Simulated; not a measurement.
# C2H5FS2: a spread of methods and bases

How do the results and run time of C2H5FS2 respond when the settings are drawn wide?

Computed with an electronic-structure code, Gaussian basis. Level: the settings change from run to run.

### Step 1. The molecule

The structure was relaxed beforehand with PBE0-D4 in a triple-zeta def2 set.

SMILES `CC(F)SS`, 10 atoms, charge 0, spin multiplicity 1.

Atoms are counted from 1 here; the program's logs count them from 0.

Bond lengths: C1–C2 1.502 Å, C1–H6 1.091 Å, C1–H7 1.090 Å, C1–H8 1.092 Å, C2–F3 1.380 Å, C2–S4 1.810 Å, C2–H9 1.097 Å, S4–S5 2.037 Å, S5–H10 1.347 Å. Angles: C2–C1–H6 110.3°, C2–C1–H7 110.2°, C2–C1–H8 109.3°, H6–C1–H7 109.0°, H6–C1–H8 108.9°, H7–C1–H8 109.1°, C1–C2–F3 109.2°, C1–C2–S4 115.5°, C1–C2–H9 111.7°, F3–C2–S4 110.4°, F3–C2–H9 107.4°, S4–C2–H9 102.2°, C2–S4–S5 104.2°, S4–S5–H10 98.3°.

Coordinates:

```xyz
10
C2H5FS2
C    -0.5409    0.0732    1.0818
C     0.2002   -0.8051    0.1148
F     1.5577   -0.6490    0.3094
S    -0.2186   -0.5703   -1.6308
S    -0.0186    1.4352   -1.9290
H    -0.3470    1.1243    0.8638
H    -1.6134   -0.1115    1.0124
H    -0.2059   -0.1445    2.0979
H    -0.0336   -1.8661    0.2680
H     1.3035    1.4627   -2.1855
```

### Step 2. SVWN5/def2-mTZVP

Options: multiplicity 3, high accuracy.

in.yaml

```yaml
crystal:
  periodic: [false, false, false]
  atoms:
    - {symbol: C, position_ang: [-0.540923, 0.073234, 1.081849]}
    - {symbol: C, position_ang: [0.200154, -0.805060, 0.114819]}
    - {symbol: F, position_ang: [1.557718, -0.649035, 0.309394]}
    - {symbol: S, position_ang: [-0.218634, -0.570339, -1.630825]}
    - {symbol: S, position_ang: [-0.018591, 1.435223, -1.928983]}
    - {symbol: H, position_ang: [-0.347049, 1.124331, 0.863811]}
    - {symbol: H, position_ang: [-1.613373, -0.111539, 1.012379]}
    - {symbol: H, position_ang: [-0.205937, -0.144516, 2.097885]}
    - {symbol: H, position_ang: [-0.033629, -1.866071, 0.268040]}
    - {symbol: H, position_ang: [1.303465, 1.462673, -2.185471]}
basis:
  gaussian: {orbitals: def2-mTZVP}
magnetization: {spin_polarized: true, initial_magnetization: 2}
hamiltonian: {xc: {name: SVWN5}}
accuracy: high
output: {forces: true}
```

The run is started by

```
$ dft run in.yaml --threads 4 --pin off --events-out ev --progress --plain --max-ram 10444MiB
```

Output, cut to the lines that bear on the results:

```text
Functional definition: SVWN5
  name "SVWN5"
  cite "Dirac, Proc. Camb. Phil. Soc. 26, 376 (1930) doi:10.1017/S0305004100016108"
  cite "Slater, Phys. Rev. 81, 385 (1951) doi:10.1103/PhysRev.81.385"
  cite "Vosko, Wilk & Nusair, Can. J. Phys. 58, 1200 (1980) doi:10.1139/p80-159"
[...]
2409 factors; integrals over basis functions are off by at most 1.7e-8 eV
[...]
mean field -26429.56187560 eV, -971.2684843279 hartree, gradient 3.3e-8 eV, S^2 2.002129; 6 other end points of the search recorded, 0 dependent functions left out
[...]
reference -26429.56187886 eV, -971.2684844478 hartree; 30, 28 occupied and 86, 88 virtual orbitals, 2409 factors
Total energy: -26429.56187886 eV, -971.2684844478 hartree
Atom 0 at    -0.540923     0.073234     1.081849 Å, force     0.138681    -0.147995    -0.719910 eV/Å
Atom 1 at     0.200154    -0.805060     0.114819 Å, force     0.725768    -0.550536     0.388422 eV/Å
Atom 2 at     1.557718    -0.649035     0.309394 Å, force     0.212830     0.179279     0.071620 eV/Å
Atom 3 at    -0.218634    -0.570339    -1.630825 Å, force    -1.793971    -6.041714     0.891019 eV/Å
Atom 4 at    -0.018591     1.435223    -1.928983 Å, force     0.173932     6.375924    -1.787876 eV/Å
Atom 5 at    -0.347049     1.124331     0.863811 Å, force     0.038547     0.385729    -0.085201 eV/Å
Atom 6 at    -1.613373    -0.111539     1.012379 Å, force    -0.358266     0.013653     0.015937 eV/Å
Atom 7 at    -0.205937    -0.144516     2.097885 Å, force     0.115284    -0.196303     0.241781 eV/Å
Atom 8 at    -0.033629    -1.866071     0.268040 Å, force     0.048470    -0.184126     0.273987 eV/Å
Atom 9 at     1.303465     1.462673    -2.185471 Å, force     0.698724     0.166090     0.710221 eV/Å
Dipole moment:    -0.062691    -0.122393     0.316564 e Å
```

Wall time 6 s (4 threads of AMD EPYC 7B13, shared host); peak memory 0.47 GiB.

Largest force 6.624 eV/Å, dipole 1.66 D, ⟨S²⟩ 2.002.

### Step 3. rPW86-PBE/def2-SVPD

Options: multiplicity 3, restricted open-shell orbitals, a grid of angular degree 11, a point charge of 0.50 e beside it, D3(BJ) dispersion, the search for lower states set to off.

in.yaml: that of step 2 with these lines changed.

```diff
@@ -14,6 +14,6 @@
 basis:
-  gaussian: {orbitals: def2-mTZVP}
-magnetization: {spin_polarized: true, initial_magnetization: 2}
-hamiltonian: {xc: {name: SVWN5}}
-accuracy: high
+  gaussian: {orbitals: def2-SVPD, final_grid: {core_spheres: 5, valence_spheres: 4, degree: 11}, point_charges: [{charge: 0.50, position_ang: [4.961, -0.830, 0.743]}]}
+magnetization: {spin_polarized: false, initial_magnetization: 2}
+hamiltonian: {xc: {name: rPW86-PBE}, dispersion: d3bj}
+scf: {lower_state_search: off}
 output: {forces: true}
```

The command is unchanged.

Output, cut to the lines that bear on the results:

```text
Functional definition: rPW86-PBE
  name "rPW86-PBE"
  cite "Murray, Lee & Langreth, J. Chem. Theory Comput. 5, 2754 (2009) doi:10.1021/ct900365q"
  cite "Perdew, Burke & Ernzerhof, Phys. Rev. Lett. 77, 3865 (1996) doi:10.1103/PhysRevLett.77.3865"
  parent pbe
[...]
1383 factors; their error is unknown
[...]
mean field -26557.92641978 eV, -975.9857943180 hartree, gradient 5.1e-6 eV, S^2 2.000000; 0 other end points of the search recorded, 0 dependent functions left out
[...]
reference -26557.92654368 eV, -975.9857988709 hartree; 30, 28 occupied and 127, 129 virtual orbitals, 1383 factors
Total energy: -26558.17815808 eV, -975.9950455296 hartree
Atom 0 at    -0.540923     0.073234     1.081849 Å, force    -0.323261     0.497244     0.092109 eV/Å
Atom 1 at     0.200154    -0.805060     0.114819 Å, force    -0.007333    -1.075743    -0.031954 eV/Å
Atom 2 at     1.557718    -0.649035     0.309394 Å, force     1.615202     0.151453     0.284654 eV/Å
Atom 3 at    -0.218634    -0.570339    -1.630825 Å, force    -2.060774    -6.232673     0.499864 eV/Å
Atom 4 at    -0.018591     1.435223    -1.928983 Å, force     0.420736     6.630190    -1.949920 eV/Å
Atom 5 at    -0.347049     1.124331     0.863811 Å, force    -0.027730     0.465060    -0.091524 eV/Å
Atom 6 at    -1.613373    -0.111539     1.012379 Å, force    -0.408464    -0.108394    -0.068510 eV/Å
Atom 7 at    -0.205937    -0.144516     2.097885 Å, force     0.119443    -0.275502     0.294292 eV/Å
Atom 8 at    -0.033629    -1.866071     0.268040 Å, force     0.170292    -0.219130     0.282161 eV/Å
Atom 9 at     1.303465     1.462673    -2.185471 Å, force     0.574711     0.165709     0.699014 eV/Å
Dipole moment:    -0.275782    -0.121044     0.275147 e Å
Checks for a lower state left out: stability, starts, cluster_reference, orbital_swaps, neighbouring_geometries, increment
```

Run time: 1.9 s. Hardware: 4 threads of AMD EPYC 7B13, shared host; peak memory 0.47 GiB.

Largest force 6.924 eV/Å, dipole 1.96 D.

### Step 4. revPBE0/cc-pVDZ

This run has charge +1, multiplicity 2.

in.yaml: that of step 3 with these lines changed.

```diff
@@ -14,6 +14,6 @@
 basis:
-  gaussian: {orbitals: def2-SVPD, final_grid: {core_spheres: 5, valence_spheres: 4, degree: 11}, point_charges: [{charge: 0.50, position_ang: [4.961, -0.830, 0.743]}]}
-magnetization: {spin_polarized: false, initial_magnetization: 2}
-hamiltonian: {xc: {name: rPW86-PBE}, dispersion: d3bj}
-scf: {lower_state_search: off}
+  gaussian: {orbitals: cc-pVDZ}
+total_charge: 1
+magnetization: {spin_polarized: true, initial_magnetization: 1}
+hamiltonian: {xc: {name: revPBE0}}
 output: {forces: true}
```

The command is unchanged.

Output, cut to the lines that bear on the results:

```text
Functional definition: revPBE0
  name "revPBE0"
  cite "Zhang & Yang, Phys. Rev. Lett. 80, 890 (1998) doi:10.1103/PhysRevLett.80.890"
  cite "Adamo & Barone, J. Chem. Phys. 110, 6158 (1999) doi:10.1063/1.478522"
  cite "Perdew, Burke & Ernzerhof, Phys. Rev. Lett. 77, 3865 (1996) doi:10.1103/PhysRevLett.77.3865"
[...]
992 factors; integrals over basis functions are off by at most 1.2e-3 eV
[...]
mean field -26528.37994700 eV, -974.8999814704 hartree, gradient 1.3e-5 eV, S^2 0.755109; 2 other end points of the search recorded, 0 dependent functions left out
[...]
reference -26528.37997776 eV, -974.8999826010 hartree; 29, 28 occupied and 74, 75 virtual orbitals, 992 factors
Total energy: -26528.37997776 eV, -974.8999826010 hartree
Atom 0 at    -0.540923     0.073234     1.081849 Å, force    -0.564181     0.309962    -0.633360 eV/Å
Atom 1 at     0.200154    -0.805060     0.114819 Å, force     2.096857    -0.642179     1.495898 eV/Å
Atom 2 at     1.557718    -0.649035     0.309394 Å, force    -0.390447     0.067449    -0.334271 eV/Å
Atom 3 at    -0.218634    -0.570339    -1.630825 Å, force    -1.097752     0.472558    -0.309417 eV/Å
Atom 4 at    -0.018591     1.435223    -1.928983 Å, force    -0.544517     0.039957    -1.053947 eV/Å
Atom 5 at    -0.347049     1.124331     0.863811 Å, force     0.077627     0.310878     0.030011 eV/Å
Atom 6 at    -1.613373    -0.111539     1.012379 Å, force    -0.376530     0.011962     0.110539 eV/Å
Atom 7 at    -0.205937    -0.144516     2.097885 Å, force     0.193940    -0.313947     0.175314 eV/Å
Atom 8 at    -0.033629    -1.866071     0.268040 Å, force    -0.116532    -0.325271    -0.130359 eV/Å
Atom 9 at     1.303465     1.462673    -2.185471 Å, force     0.721536     0.068629     0.649592 eV/Å
Dipole moment:    -0.191736     0.099042    -0.186901 e Å
```

It took 4.7 s on 4 threads of AMD EPYC 7B13, shared host; peak memory 0.47 GiB.

Largest force 2.655 eV/Å, ⟨S²⟩ 0.755.

### Step 5. wPBEh/cc-pVTZ

in.yaml: that of step 4 with these lines changed.

```diff
@@ -14,6 +14,3 @@
 basis:
-  gaussian: {orbitals: cc-pVDZ}
-total_charge: 1
-magnetization: {spin_polarized: true, initial_magnetization: 1}
-hamiltonian: {xc: {name: revPBE0}}
-output: {forces: true}
+  gaussian: {orbitals: cc-pVTZ}
+hamiltonian: {xc: {name: wPBEh}}
```

The command is unchanged.

Output, cut to the lines that bear on the results:

```text
Functional definition: wPBEh
  name "wPBEh"
  cite "Heyd, Scuseria & Ernzerhof, J. Chem. Phys. 118, 8207 (2003) doi:10.1063/1.1564060"
  cite "Krukau, Vydrov, Izmaylov & Scuseria, J. Chem. Phys. 125, 224106 (2006) doi:10.1063/1.2404663"
  cite "Heyd & Scuseria, J. Chem. Phys. 120, 7274 (2004) doi:10.1063/1.1668634"
  cite "Ernzerhof & Perdew, J. Chem. Phys. 109, 3313 (1998) doi:10.1063/1.476928"
  cite "Perdew, Burke & Ernzerhof, Phys. Rev. Lett. 77, 3865 (1996) doi:10.1103/PhysRevLett.77.3865"
  parent pbe
[...]
1360 factors; their error is unknown
105 factors; integrals over basis functions are off by at most 4.8e-7 eV
[...]
mean field -26534.79556713 eV, -975.1357511615 hartree, gradient 6.5e-5 eV, S^2 0.000000; 0 other end points of the search recorded, 0 dependent functions left out
reference -26534.79560150 eV, -975.1357524247 hartree; 29, 29 occupied and 199, 199 virtual orbitals, 1360 factors
Total energy: -26534.79560150 eV, -975.1357524247 hartree
```

It took 4.7 s on 4 threads of AMD EPYC 7B13, shared host; peak memory 0.51 GiB.

(Continued in part 2 of 2.)
